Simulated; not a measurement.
According to plane-wave PAW r²SCAN, K2S in the anti-fluorite structure (Fm-3m) relaxes to a = 7.406 Å. K has 4 nearest neighbours from 3.21 Å (tetrahedral); S has 8 nearest neighbours from 3.21 Å (cubic). Against the elements it lies at -1.26 eV/atom, with no fitted shifts.

The Kohn–Sham gap is 2.75 eV (indirect). The valence maximum lies at X and the conduction minimum at Γ. The screened hybrid HSE06 puts the gap at 3.31 eV. Electrons at the band edge weigh 0.37 mₑ (isotropic).

The bulk modulus is 20.2 GPa. The relaxed-ion elastic constants in GPa are C11 = 35.2, C12 = 12.7, C44 = 9.0. The elastic constants imply a Debye temperature near 240 K. Perturbation theory gives ε∞ = 2.91. Letting the ions move raises it to ε0 = 5.69. Born charges are K +0.97, S -1.93 e. Without the LO–TO term the highest mode at Γ lies at 169 cm^-1. Bader charges are K +0.78, S -1.56 e.

Measured, for comparison: a (Å) 7.391 [temperature not stated; as given in Syrotyuk, Shved, Condensed Matter Physics (2015), arXiv:1510.06546] against 7.406; ΔH_f (eV/atom) -1.31 [room temperature; 298 K; as given in Yubo Zhang, Daniil A. Kitchaev, Julia Yang et al., npj Computational Materials (2018), doi:10.1038/s41524-018-0065-z] against -1.26. The calculation is for a static lattice.

The cell was relaxed with r²SCAN under the symmetry of its start. The references are the lowest solids computed at this level, not always the standard phases.

Potentials: the later of the program's two PAW sets.
